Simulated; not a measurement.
In r²SCAN (plane waves, PAW), MgS in the rock salt structure (Fm-3m) relaxes to a = 5.203 Å. S has 6 nearest neighbours from 2.60 Å (octahedral); Mg has 6 nearest neighbours from 2.60 Å (octahedral). Against the elements it lies at -1.68 eV/atom, with no fitted shifts.

It is gapped at this level: 3.46 eV (indirect). The valence maximum lies at Γ and the conduction minimum at X (3 equivalent valleys). The screened hybrid HSE06 puts the gap at 3.80 eV. Electrons at the band edge weigh 0.30, 0.30, 0.52 mₑ (principal values).

An equation-of-state fit gives a bulk modulus of 79.8 GPa. The relaxed-ion elastic constants in GPa are C11 = 151, C12 = 44.1, C44 = 60.3. The elastic constants imply a Debye temperature near 588 K. Perturbation theory gives ε∞ = 4.90. Letting the ions move raises it to ε0 = 14.5. Born charges are S -2.31, Mg +2.31 e. The phonon dispersion is stable (no imaginary branch). Without the LO–TO term the highest mode at Γ lies at 7.10 THz. Bader charges are S -1.71, Mg +1.71 e.

Measured, for comparison: a (Å) 5.188 [static lattice; 0 K; as given in Tamar Goldzak, Xiao Wang, Hong-Zhou Ye et al., The Journal of Chemical Physics (2022), arXiv:2208.04865] against 5.203; B₀ (GPa) 81.0 [static lattice; 0 K; as given in Tamar Goldzak, Xiao Wang, Hong-Zhou Ye et al., The Journal of Chemical Physics (2022), arXiv:2208.04865] against 79.8; ω_TO (cm⁻¹) 240 [temperature not stated; as given in Artem Chmeruk, Maribel Núñez-Valdez, Applied Physics A (2023), arXiv:2212.11645] against 237. The calculation is for a static lattice.

The cell was relaxed with r²SCAN under the symmetry of its start. The references are the lowest solids computed at this level, not always the standard phases.

Potentials: the later of the program's two PAW sets.
